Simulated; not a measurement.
In HSE06 in a plane-wave PAW code, Li₂O in the anti-fluorite structure (Fm-3m) relaxes to a = 4.567 Å. O has 8 nearest neighbours from 1.98 Å (cubic); Li has 4 nearest neighbours from 1.98 Å (tetrahedral).

It is gapped at this level: 6.66 eV (indirect). The valence maximum lies at Γ and the conduction minimum at X (3 equivalent valleys).

The bulk modulus is 88.4 GPa. Bader charges are O -1.73, Li +0.86 e.

Measured, for comparison: gap (eV) 8.00 [temperature not stated; as given in arXiv:1807.05623] against 6.66; a (Å) 4.573 [0 K or low temperature; as given in Alok Shukla, Michael Dolg, Peter Fulde et al., The Journal of Chemical Physics (1998), arXiv:cond-mat/9803380] against 4.567; B₀ (GPa) 89.0 [0 K or low temperature; as given in Alok Shukla, Michael Dolg, Peter Fulde et al., The Journal of Chemical Physics (1998), arXiv:cond-mat/9803380] against 88.4. The calculation is for a static lattice.

The cell was relaxed with HSE06 under the symmetry of its start. The hybrid was solved on a coarse mesh, the path and, where they were found, the r²SCAN edge points; its band edges are the extreme levels among these.

Potentials: the later of the program's two PAW sets.
